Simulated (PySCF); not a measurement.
# SN: changing the method, part 3 of 4

PySCF 2.14.0; each run moves one setting of the base script, with the edits that it forces. The steps go on from the part before.

**6. Hcth407 (UKS)**

Run 4 changes functional: none (Hartree–Fock) → hcth407; SCF type: UHF → UKS; step after the SCF: eomip → analyze.

Input file input.py:

```python
from pyscf import gto, dft

mol = gto.M(
    atom='S 0 0 0; N 0 0 1.476',
    basis='pcseg-1',
    charge=0,
    spin=1,
    verbose=4,
)
mf = dft.UKS(mol, xc='hcth407')
mf = mf.newton()
mf.kernel()
mf.analyze()
print('orbital energies (hartree):', [e[max(0, n-3):n+3].round(4) for e, n in zip(mf.mo_energy, mol.nelec)])
```

The run is started by

```bash
$ OMP_NUM_THREADS=1 python input.py
```

Standard output:

```text
[... 20 set-up lines left out, the same as in an earlier log ...]
******** <class 'pyscf.soscf.newton_ah.SecondOrderUKS'> ********
method = SecondOrderUKS
[... 13 set-up lines left out, the same as in an earlier log ...]
XC library pyscf.dft.libxc version 7.0.0
    S. Lehtola, C. Steigemann, M. J.T. Oliveira, and M. A.L. Marques.,  SoftwareX 7, 1–5 (2018)
XC functionals = hcth407
    A. D. Boese and N. C. Handy.,  J. Chem. Phys. 114, 5497 (2001)
radial grids:
    Treutler-Ahlrichs [JCP 102, 346 (1995); DOI:10.1063/1.469408] (M4) radial grids
[... 1 set-up line left out, the same as in an earlier log ...]
becke partition: Becke, JCP 88, 2547 (1988); DOI:10.1063/1.454033
pruning grids: <function nwchem_prune>
grids dens level: 3
symmetrized grids: False
atomic radii adjust function: <function treutler_atomic_radii_adjust>
small_rho_cutoff = 0
******** <class 'pyscf.dft.uks.UKS'> Newton solver flags ********
[... 18 set-up lines left out, the same as in an earlier log ...]
tot grids = 32784
[... 1 set-up line left out, the same as in an earlier log ...]
[... the frontier-level lines of each cycle are left out ...]
[... 1 set-up line left out, the same as in an earlier log ...]
[... 1 set-up line left out, the same as in an earlier log ...]
[... 1 set-up line left out, the same as in an earlier log ...]
Initial guess E= -452.846489219844  |g|= 0.189951
macro= 0  E= -452.869280761335  delta_E= -0.0227915  |g|= 0.0131005  3 KF 11 JK
macro= 1  E= -452.869288153474  delta_E= -7.39214e-06  |g|= 0.000347284  2 KF 8 JK
macro= 2  E= -452.869288153474  delta_E= -1.13687e-13  |g|= 1.2499e-05  1 KF 2 JK
Canonicalize SCF orbitals
macro X = 3  E=-452.869288153474  |g|= 1.2499e-05  total 7 KF 25 JK
converged SCF energy = -452.869288153474  <S^2> = 0.75587725  2S+1 = 2.0058686
**** SCF Summaries ****
Total Energy =                        -452.869288153473974
Nuclear Repulsion Energy =              40.154368308292689
One-electron Energy =                 -703.590160741327736
Two-electron Energy =                  210.566504279561087
Two-electron Coulomb Energy =          243.143010186758346
DFT Exchange-Correlation Energy =      -32.576505907197259
**** MO energy ****
                             alpha | beta                alpha | beta
MO #1   energy= -88.0587834495912  | -88.0568664261205  occ= 1 | 1
MO #2   energy= -14.0462481963428  | -14.0350764127065  occ= 1 | 1
MO #3   energy= -7.7944688442748   | -7.79330972336105  occ= 1 | 1
MO #4   energy= -5.82850177378045  | -5.82744569925955  occ= 1 | 1
MO #5   energy= -5.82631372429715  | -5.82501523502629  occ= 1 | 1
MO #6   energy= -5.82129296507482  | -5.81683133205758  occ= 1 | 1
MO #7   energy= -0.894212443822648 | -0.870240303249069 occ= 1 | 1
MO #8   energy= -0.556322532783253 | -0.528195281523417 occ= 1 | 1
MO #9   energy= -0.375633670062748 | -0.363297994994688 occ= 1 | 1
MO #10  energy= -0.37423656333557  | -0.334597860643153 occ= 1 | 1
MO #11  energy= -0.352541330998231 | -0.328830843525693 occ= 1 | 1
MO #12  energy= -0.177841029606819 | -0.154754533683745 occ= 1 | 0
MO #13  energy= -0.17373809010303  | -0.122862866340332 occ= 0 | 0
MO #14  energy= 0.0160783172480128 | 0.0231432447967854 occ= 0 | 0
MO #15  energy= 0.221081329619139  | 0.217176129626181  occ= 0 | 0
MO #16  energy= 0.231790211933172  | 0.219642513836526  occ= 0 | 0
MO #17  energy= 0.260396776222198  | 0.262928394032387  occ= 0 | 0
MO #18  energy= 0.329199801659939  | 0.338168024965725  occ= 0 | 0
MO #19  energy= 0.532492947889621  | 0.540433389712068  occ= 0 | 0
MO #20  energy= 0.534764270257005  | 0.556950369470908  occ= 0 | 0
MO #21  energy= 0.537315902020426  | 0.558531007611963  occ= 0 | 0
MO #22  energy= 0.565524099274954  | 0.57782126131556   occ= 0 | 0
MO #23  energy= 0.565872210841448  | 0.60590657208096   occ= 0 | 0
MO #24  energy= 0.66105677046067   | 0.673523118767461  occ= 0 | 0
MO #25  energy= 0.662058104029295  | 0.692342716163623  occ= 0 | 0
MO #26  energy= 1.01922680153933   | 1.03874132382897   occ= 0 | 0
MO #27  energy= 1.06476893115374   | 1.09173092499583   occ= 0 | 0
MO #28  energy= 1.79526200052436   | 1.84844758444902   occ= 0 | 0
MO #29  energy= 1.79751313212644   | 1.84880008277415   occ= 0 | 0
MO #30  energy= 2.02020169708563   | 2.03627399387779   occ= 0 | 0
MO #31  energy= 2.02116874099255   | 2.06540409499805   occ= 0 | 0
MO #32  energy= 2.49733952174902   | 2.52352003634057   occ= 0 | 0

To work with the spin densities directly, `use mulliken_meta_spin()` only printing them here.

 ** Mulliken spin pop alpha/beta on meta-lowdin orthogonal AOs **
 ** Mulliken Spin Density (per AO)  **
spin_pop of  0 S 1s        0.00000
spin_pop of  0 S 2s       -0.00000
spin_pop of  0 S 3s        0.00096
spin_pop of  0 S 4s       -0.00052
spin_pop of  0 S 2px       0.00001
spin_pop of  0 S 2py       0.00001
spin_pop of  0 S 2pz      -0.00000
spin_pop of  0 S 3px       0.15548
spin_pop of  0 S 3py       0.17144
spin_pop of  0 S 3pz      -0.01792
spin_pop of  0 S 4px       0.00219
spin_pop of  0 S 4py       0.00231
spin_pop of  0 S 4pz       0.00070
spin_pop of  0 S 3dxy     -0.00028
spin_pop of  0 S 3dyz      0.00535
spin_pop of  0 S 3dz^2    -0.00017
spin_pop of  0 S 3dxz      0.00495
spin_pop of  0 S 3dx2-y2   -0.00000
spin_pop of  1 N 1s       -0.00001
spin_pop of  1 N 2s        0.00862
spin_pop of  1 N 3s       -0.00055
spin_pop of  1 N 2px       0.31495
spin_pop of  1 N 2py       0.33447
spin_pop of  1 N 2pz       0.00913
spin_pop of  1 N 3px       0.00401
spin_pop of  1 N 3py       0.00432
spin_pop of  1 N 3pz      -0.00003
spin_pop of  1 N 3dxy     -0.00009
spin_pop of  1 N 3dyz      0.00027
spin_pop of  1 N 3dz^2     0.00016
spin_pop of  1 N 3dxz      0.00025
spin_pop of  1 N 3dx2-y2   -0.00000
 ** Mulliken Spin Density (per atom)  **
spin density of  0 S =      0.32451
spin density of  1 N =      0.67549
 ** Mulliken pop alpha/beta on meta-lowdin orthogonal AOs **
 ** Mulliken pop       alpha | beta **
pop of  0 S 1s        1.00000 | 1.00000
pop of  0 S 2s        0.99994 | 0.99994
pop of  0 S 3s        0.88492 | 0.88396
pop of  0 S 4s        0.00840 | 0.00892
pop of  0 S 2px       0.99997 | 0.99996
pop of  0 S 2py       0.99997 | 0.99996
pop of  0 S 2pz       0.99997 | 0.99997
pop of  0 S 3px       0.75702 | 0.60154
pop of  0 S 3py       0.77367 | 0.60223
pop of  0 S 3pz       0.50888 | 0.52679
pop of  0 S 4px       0.00400 | 0.00181
pop of  0 S 4py       0.00408 | 0.00177
pop of  0 S 4pz       0.01384 | 0.01314
pop of  0 S 3dxy      0.00001 | 0.00028
pop of  0 S 3dyz      0.01125 | 0.00590
pop of  0 S 3dz^2     0.00623 | 0.00640
pop of  0 S 3dxz      0.01083 | 0.00588
pop of  0 S 3dx2-y2    0.00000 | 0.00000
pop of  1 N 1s        0.99995 | 0.99996
pop of  1 N 2s        0.88468 | 0.87606
pop of  1 N 3s        0.00577 | 0.00632
pop of  1 N 2px       0.70379 | 0.38884
pop of  1 N 2py       0.72264 | 0.38817
pop of  1 N 2pz       0.68214 | 0.67302
pop of  1 N 3px       0.00414 | 0.00013
pop of  1 N 3py       0.00445 | 0.00014
pop of  1 N 3pz       0.00082 | 0.00085
pop of  1 N 3dxy      0.00000 | 0.00009
pop of  1 N 3dyz      0.00210 | 0.00183
pop of  1 N 3dz^2     0.00444 | 0.00428
pop of  1 N 3dxz      0.00209 | 0.00183
pop of  1 N 3dx2-y2    0.00000 | 0.00000
In total            12.00000 | 11.00000
 ** Mulliken atomic charges   ( Nelec_alpha | Nelec_beta ) **
charge of  0S =      0.35856  (     7.98298      7.65847 )
charge of  1N =     -0.35856  (     4.01702      3.34153 )
Dipole moment(X, Y, Z, Debye):  0.00000,  0.00000, -1.75774
orbital energies (hartree): [array([-0.3742, -0.3525, -0.1778, -0.1737,  0.0161,  0.2211]), array([-0.3633, -0.3346, -0.3288, -0.1548, -0.1229,  0.0231])]
```

Wall time 5 s (1 thread of Intel Xeon Platinum 8175M at 2.50GHz, shared host); peak memory 0.2 GiB.

This run: E(SCF) = -452.869288 Eh, 3 macro-iterations, ⟨S²⟩ = 0.756, μ = 1.76 D.

(Continued in part 4 of 4.)
